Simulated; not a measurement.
Chalcopyrite AgAlS2 was calculated with BLYP (plane waves, PAW).

Settings: plane-wave cutoff 520 eV, 8×8×8 k mesh, Fermi–Dirac smearing 0.01 eV, no spin polarisation, scalar-relativistic PAW data made under PBE.

Cell (relaxed at this level):

AgAlS$_{2}$ is modelled in the tetragonal space group I-42d (No. 122), the chalcopyrite structure, Pearson symbol tI16. Conventional cell: a = 5.858 Å, b = 5.858 Å, c = 10.647 Å, α = 90.00°, β = 90.00°, γ = 90.00°. Al on 4b sees 4 S at 2.300 Å (tetrahedral). Ag on 4a is coordinated by 4 S at 2.647 Å (tetrahedral). S on 8d has 2 Al at 2.300 Å and 2 Ag at 2.647 Å (tetrahedral). (Neighbours: up to the widest gap in distance over summed covalent radii, below 1.35, at either atom; cation-cation and far metal-metal contacts left out.)
(The calculation used a cell of 8 atoms; values per cell refer to that cell.)

Predict the bulk modulus, band gap, smallest direct gap on the k points sampled and pressure derivative B′ of the bulk modulus.


- bulk modulus = 55.1 GPa
- band gap = 1.75 eV
- smallest direct gap on the k points sampled = 1.79 eV
- pressure derivative B′ of the bulk modulus = 4.8

Measured, for comparison: band gap 3.6 eV (temperature not stated, not corrected to a static lattice, direct or pseudo-direct at Γ; as tabulated in Ghosh et al. (2024), arXiv:2401.16805).

Note: the volume lies 10 % above that of the published cell; the bulk modulus comes from volumes at which shape and atoms were relaxed.

Spin–orbit coupling is not included.

The program is an electronic-structure code.
